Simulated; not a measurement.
# AlCO (quartet): one geometry, many settings at a displaced geometry (v2)

Aim: run AlCO (quartet) at one geometry under a spread of methods and options, and see what each costs and gives.

Computed with an electronic-structure code, Gaussian basis. Level: the settings change from run to run.

28 further runs of the same task are left out: 2 for a known fault of the program, 8 that didn't finish, 18 set aside as unsound or not needed.

## (1) The system

The geometry is a PBE0/def2-TZVP stationary point (not a proven minimum) with its atoms shifted at random (size 0.100 Å).

3 atoms, charge 0, spin multiplicity 4.

Atoms are counted from 1 here; the program's logs count them from 0.

Bond lengths: Al1–C2 1.842 Å, C2–O3 1.170 Å. Angles: Al1–C2–O3 170.9°.

## (2) CCSD on ROHF/cc-pVDZ

in.yaml

```yaml
crystal:
  periodic: [false, false, false]
  atoms:
    - {symbol: Al, position_ang: [0.084376, 0.005225, 1.612198]}
    - {symbol: C, position_ang: [-0.080498, 0.013599, -0.222809]}
    - {symbol: O, position_ang: [-0.003878, -0.018825, -1.389389]}
basis:
  gaussian: {orbitals: cc-pVDZ, fitting: {mean_field: def2-universal-jkfit}}
magnetization: {spin_polarized: false, initial_magnetization: 3}
correlation: {method: ccsd, electrons: outside_noble_gas}
output: {forces: true}
```

Started as:

```console
$ dft run in.yaml --threads 1 --pin off --events-out ev --progress --plain --max-ram 2393MiB
```

The program printed:

```text
Functional definition: HF
  name "HF"
  cite "Fock, Z. Phys. 61, 126 (1930) doi:10.1007/BF01340294"
  parent pbe
  exchange = exact_x
  correlation = 0
280 factors; integrals over basis functions are off by at most 8.9e-2 eV
mean field evaluation 1: about -9644.8677 eV, gradient 2.6e1 eV
mean field evaluation 2: about -9645.1067 eV, gradient 3.3e1 eV
mean field evaluation 4: about -9648.2765 eV, gradient 1.5e0 eV
mean field evaluation 8: about -9648.3330 eV, gradient 1.0e-4 eV
mean field evaluation 16: about -9648.3330 eV, gradient 8.9e-2 eV
mean field evaluation 32: about -9648.3215 eV, gradient 1.1e0 eV
mean field evaluation 64: about -9646.0260 eV, gradient 6.3e-1 eV
mean field evaluation 96: about -9644.2224 eV, gradient 1.4e-1 eV
mean field evaluation 128: about -9644.5203 eV, gradient 9.2e-3 eV
mean field evaluation 160: about -9644.2134 eV, gradient 5.0e-1 eV
mean field evaluation 192: about -9646.0308 eV, gradient 2.4e-1 eV
mean field evaluation 224: about -9644.5213 eV, gradient 4.3e-1 eV
mean field -9648.33303235 eV, -354.5696990640 hartree, gradient 3.0e-6 eV, S^2 3.750000; 5 other end points of the search recorded, 0 dependent functions left out
mean field evaluation 256: about -9648.4185 eV, gradient 2.2e-1 eV
determinant -9648.33303235 eV, -354.5696990640 hartree, with singles and doubles -9657.53599146 eV, -354.9079015733 hartree
determinant -9646.08359277 eV, -354.4870336842 hartree, with singles and doubles -9654.85161260 eV, -354.8092524698 hartree
determinant -9646.03224016 eV, -354.4851465104 hartree, with singles and doubles -9654.80126744 eV, -354.8074023191 hartree
7 core orbitals not correlated: weight in the atoms' cores, before any rotation towards them, 1.000 or more for the frozen orbitals, at most 0.000 for the correlated occupied ones
reference -9648.33303235 eV, -354.5696990640 hartree; 8, 5 occupied and 31, 34 virtual orbitals, 280 factors
second order -8.96059429 eV of doubles, -0.02982383 eV of singles
cycle   1  -9.20385606 eV  change   -9.0e-4 eV  update   2.0e-3
cycle   2  -9.20360968 eV  change    2.5e-4 eV  update   1.2e-3
cycle   3  -9.20403115 eV  change   -4.2e-4 eV  update   8.4e-4
cycle   4  -9.20410446 eV  change   -7.3e-5 eV  update   2.2e-4
cycle   5  -9.20454094 eV  change   -4.4e-4 eV  update   8.8e-5
cycle   6  -9.20462215 eV  change   -8.1e-5 eV  update   1.8e-5
cycle   7  -9.20462749 eV  change   -5.3e-6 eV  update   6.4e-6
cycle   8  -9.20462458 eV  change    2.9e-6 eV  update   2.7e-6
cycle   9  -9.20462181 eV  change    2.8e-6 eV  update   1.3e-6
cycle  10  -9.20462286 eV  change   -1.0e-6 eV  update   7.9e-7
cycle  11  -9.20462331 eV  change   -4.5e-7 eV  update   4.3e-7
the calculation of the forces begins
Total energy: -9657.53765566 eV, -354.9079627314 hartree
Atom 0 at     0.084376     0.005225     1.612198 Å, force    -0.117190     0.039647     1.080390 eV/Å
Atom 1 at    -0.080498     0.013599    -0.222809 Å, force     0.482292    -0.121645    -1.507806 eV/Å
Atom 2 at    -0.003878    -0.018825    -1.389389 Å, force    -0.365102     0.081998     0.427416 eV/Å
Dipole moment:     0.025860    -0.000810     0.323473 e Å
```

It took 3.5 s on 1 thread of Arm Neoverse V2, shared host.

From the report: correlation -9.2046 eV; T1 0.028; largest double amplitude 0.10.

## (3) HF/cc-pVDZ

in.yaml

```yaml
crystal:
  periodic: [false, false, false]
  atoms:
    - {symbol: Al, position_ang: [0.084376, 0.005225, 1.612198]}
    - {symbol: C, position_ang: [-0.080498, 0.013599, -0.222809]}
    - {symbol: O, position_ang: [-0.003878, -0.018825, -1.389389]}
basis:
  gaussian: {orbitals: cc-pVDZ}
magnetization: {spin_polarized: true, initial_magnetization: 3}
hamiltonian: {xc: hf}
accuracy: high
output: {forces: true, orbitals: {seedname: orbitals}}
```

Launched as before.

The program printed:

```text
Functional definition: HF
  name "HF"
  cite "Fock, Z. Phys. 61, 126 (1930) doi:10.1007/BF01340294"
  parent pbe
  exchange = exact_x
  correlation = 0
902 factors; integrals over basis functions are off by at most 3.2e-9 eV
mean field evaluation 1: about -9644.0283 eV, gradient 2.1e1 eV
mean field evaluation 2: about -9644.0353 eV, gradient 2.1e1 eV
mean field evaluation 4: about -9647.7883 eV, gradient 4.1e0 eV
mean field evaluation 8: about -9648.4197 eV, gradient 2.1e-1 eV
mean field evaluation 16: about -9648.4239 eV, gradient 2.6e-8 eV
mean field evaluation 32: about -9648.1766 eV, gradient 1.4e0 eV
mean field evaluation 64: about -9646.1556 eV, gradient 9.2e-1 eV
mean field -9648.42394691 eV, -354.5730401121 hartree, gradient 2.6e-8 eV, S^2 3.776253; 0 other end points of the search recorded, 0 dependent functions left out
the calculation of the forces begins
reference -9648.42394691 eV, -354.5730401121 hartree; 15, 12 occupied and 31, 34 virtual orbitals, 902 factors
Total energy: -9648.42394691 eV, -354.5730401121 hartree
Atom 0 at     0.084376     0.005225     1.612198 Å, force    -0.141439     0.043420     0.990357 eV/Å
Atom 1 at    -0.080498     0.013599    -0.222809 Å, force     0.774960    -0.233539    -5.117560 eV/Å
Atom 2 at    -0.003878    -0.018825    -1.389389 Å, force    -0.633520     0.190119     4.127203 eV/Å
Dipole moment:     0.018611     0.001944     0.411594 e Å
```

Run time: 1.3 s. Hardware: 1 thread of Arm Neoverse V2, shared host.

From the report: ⟨S²⟩ of the determinant 3.776 (pure quartet: 3.75).

## (4) HF/cc-pVDZ

in.yaml

```yaml
crystal:
  periodic: [false, false, false]
  atoms:
    - {symbol: Al, position_ang: [0.084376, 0.005225, 1.612198]}
    - {symbol: C, position_ang: [-0.080498, 0.013599, -0.222809]}
    - {symbol: O, position_ang: [-0.003878, -0.018825, -1.389389]}
basis:
  gaussian: {orbitals: cc-pVDZ, fitting: {mean_field: def2-universal-jkfit}, point_charges: [{charge: 1.00, position_ang: [3.565, -0.406, -0.541]}]}
magnetization: {spin_polarized: false, initial_magnetization: 3}
hamiltonian: {xc: hf, pseudopotentials: {relativity: none}}
scf: {lower_state_search: light}
output: {orbitals: {seedname: orbitals}}
```

Same command.

The program printed:

```text
Functional definition: HF
  name "HF"
  cite "Fock, Z. Phys. 61, 126 (1930) doi:10.1007/BF01340294"
  parent pbe
  exchange = exact_x
  correlation = 0
280 factors; integrals over basis functions are off by at most 8.9e-2 eV
mean field evaluation 1: about -9645.0330 eV, gradient 2.7e1 eV
mean field evaluation 2: about -9645.1401 eV, gradient 3.4e1 eV
mean field evaluation 4: about -9648.5194 eV, gradient 1.5e0 eV
mean field evaluation 8: about -9648.5738 eV, gradient 2.9e-3 eV
mean field evaluation 16: about -9648.5234 eV, gradient 7.0e-1 eV
mean field evaluation 32: about -9644.3021 eV, gradient 9.1e0 eV
mean field evaluation 64: about -9637.7288 eV, gradient 1.3e1 eV
mean field -9648.57378768 eV, -354.5785466589 hartree, gradient 2.1e-5 eV, S^2 3.750000; 0 other end points of the search recorded, 0 dependent functions left out
reference -9648.57378768 eV, -354.5785466589 hartree; 15, 12 occupied and 31, 34 virtual orbitals, 280 factors
Total energy: -9648.57378768 eV, -354.5785466589 hartree
```

Run time: 0.39 s. Hardware: 1 thread of Arm Neoverse V2, shared host.

## (5) MRCISD+Q(relaxed)(3,4)/STO-3G

in.yaml

```yaml
crystal:
  periodic: [false, false, false]
  atoms:
    - {symbol: Al, position_ang: [0.084376, 0.005225, 1.612198]}
    - {symbol: C, position_ang: [-0.080498, 0.013599, -0.222809]}
    - {symbol: O, position_ang: [-0.003878, -0.018825, -1.389389]}
basis:
  gaussian: {orbitals: STO-3G}
magnetization: {spin_polarized: false, initial_magnetization: 3}
correlation: {method: fic_mrcisd_q_relaxed, electrons: all, active_space: {window: {electrons: 3, orbitals: 4}}}
```

Launched as before.

The program printed:

```text
Functional definition: HF
  name "HF"
  cite "Fock, Z. Phys. 61, 126 (1930) doi:10.1007/BF01340294"
  parent pbe
  exchange = exact_x
  correlation = 0
233 factors; integrals over basis functions are off by at most 3.9e-5 eV
mean field evaluation 1: about -9521.3537 eV, gradient 2.1e1 eV
mean field evaluation 2: about -9521.4358 eV, gradient 2.1e1 eV
mean field evaluation 4: about -9525.0560 eV, gradient 2.9e0 eV
mean field evaluation 8: about -9525.4149 eV, gradient 3.8e-1 eV
mean field evaluation 16: about -9525.5515 eV, gradient 8.0e-2 eV
mean field evaluation 32: about -9525.5411 eV, gradient 1.8e-1 eV
mean field evaluation 64: about -9525.4971 eV, gradient 8.5e-1 eV
mean field evaluation 96: about -9525.3358 eV, gradient 1.6e0 eV
mean field evaluation 128: about -9525.5517 eV, gradient 2.2e-2 eV
mean field -9525.55194907 eV, -350.0575774774 hartree, gradient 7.5e-6 eV, S^2 3.750000; 12 other end points of the search recorded, 0 dependent functions left out
reference -9525.55194907 eV, -350.0575774774 hartree; 15, 12 occupied and 4, 7 virtual orbitals, 233 factors
state -9525.55194907 eV, -350.0575774774 hartree
contracted CI cycle   1: correlation 0.00000000 eV, 0.0000000000 hartree, residual 1.51e1 eV
contracted CI cycle   2: correlation -3.59824945 eV, -0.1322332283 hartree, residual 2.91e0 eV
contracted CI cycle   3: correlation -3.90179526 eV, -0.1433883309 hartree, residual 1.55e0 eV
contracted CI cycle   4: correlation -3.97140635 eV, -0.1459464915 hartree, residual 6.58e-1 eV
contracted CI cycle   5: correlation -3.98669283 eV, -0.1465082592 hartree, residual 3.02e-1 eV
contracted CI cycle   6: correlation -3.98978183 eV, -0.1466217778 hartree, residual 1.30e-1 eV
contracted CI cycle   7: correlation -3.99016111 eV, -0.1466357163 hartree, residual 4.65e-2 eV
contracted CI cycle   8: correlation -3.99021123 eV, -0.1466375580 hartree, residual 1.53e-2 eV
contracted CI cycle   9: correlation -3.99021723 eV, -0.1466377785 hartree, residual 5.55e-3 eV
contracted CI cycle  10: correlation -3.99021790 eV, -0.1466378031 hartree, residual 1.98e-3 eV
contracted CI cycle  11: correlation -3.99021799 eV, -0.1466378064 hartree, residual 7.96e-4 eV
state -9525.55194907 eV, -350.0575774774 hartree; corrected -9530.03094752 eV, -350.2221776343 hartree
WARN: 1 active orbitals are nearly empty or full. The corrections depend on them more than the energy does, and are more stable in an active space without them
Total energy: -9530.03094752 eV, -350.2221776343 hartree
```

Run time: 1.1 s. Hardware: 1 thread of Arm Neoverse V2, shared host.

From the report: 3 determinants; active occupations 1.00, 1.00, 1.00, 0.00. The report marks this result as in doubt.

## (6) MP2 on UHF/cc-pVDZ

in.yaml

```yaml
crystal:
  periodic: [false, false, false]
  atoms:
    - {symbol: Al, position_ang: [0.084376, 0.005225, 1.612198]}
    - {symbol: C, position_ang: [-0.080498, 0.013599, -0.222809]}
    - {symbol: O, position_ang: [-0.003878, -0.018825, -1.389389]}
basis:
  gaussian: {orbitals: cc-pVDZ}
magnetization: {spin_polarized: true, initial_magnetization: 3}
correlation: {method: mp2, electrons: outside_noble_gas}
output: {forces: true}
```

The command is unchanged.

The program printed:

```text
Functional definition: HF
  name "HF"
  cite "Fock, Z. Phys. 61, 126 (1930) doi:10.1007/BF01340294"
  parent pbe
  exchange = exact_x
  correlation = 0
444 factors; integrals over basis functions are off by at most 1.3e-3 eV
mean field evaluation 1: about -9644.0300 eV, gradient 2.1e1 eV
mean field evaluation 2: about -9644.0356 eV, gradient 2.1e1 eV
mean field evaluation 4: about -9647.7894 eV, gradient 4.1e0 eV
mean field evaluation 8: about -9648.4220 eV, gradient 2.1e-1 eV
mean field evaluation 16: about -9648.3767 eV, gradient 7.2e-1 eV
mean field evaluation 32: about -9648.4147 eV, gradient 2.1e-1 eV
mean field -9648.42385120 eV, -354.5730365949 hartree, gradient 7.9e-6 eV, S^2 3.776253; 2 other end points of the search recorded, 0 dependent functions left out
7 core orbitals not correlated: weight in the atoms' cores, before any rotation towards them, 1.000 or more for the frozen orbitals, at most 0.000 for the correlated occupied ones
reference -9648.42385120 eV, -354.5730365949 hartree; 8, 5 occupied and 31, 34 virtual orbitals, 444 factors
second order -8.84192606 eV of doubles, -0.00000000 eV of singles
the calculation of the forces begins
Total energy: -9657.26577725 eV, -354.8979713843 hartree
Atom 0 at     0.084376     0.005225     1.612198 Å, force    -0.126204     0.041807     1.100553 eV/Å
Atom 1 at    -0.080498     0.013599    -0.222809 Å, force     0.467540    -0.110085    -0.906849 eV/Å
Atom 2 at    -0.003878    -0.018825    -1.389389 Å, force    -0.341336     0.068278    -0.193704 eV/Å
Dipole moment:     0.027131    -0.001252     0.310877 e Å
```

Wall time 0.78 s (1 thread of Arm Neoverse V2, shared host).

From the report: ⟨S²⟩ of the determinant 3.776 (pure quartet: 3.75).

[end of part 1 of 2]
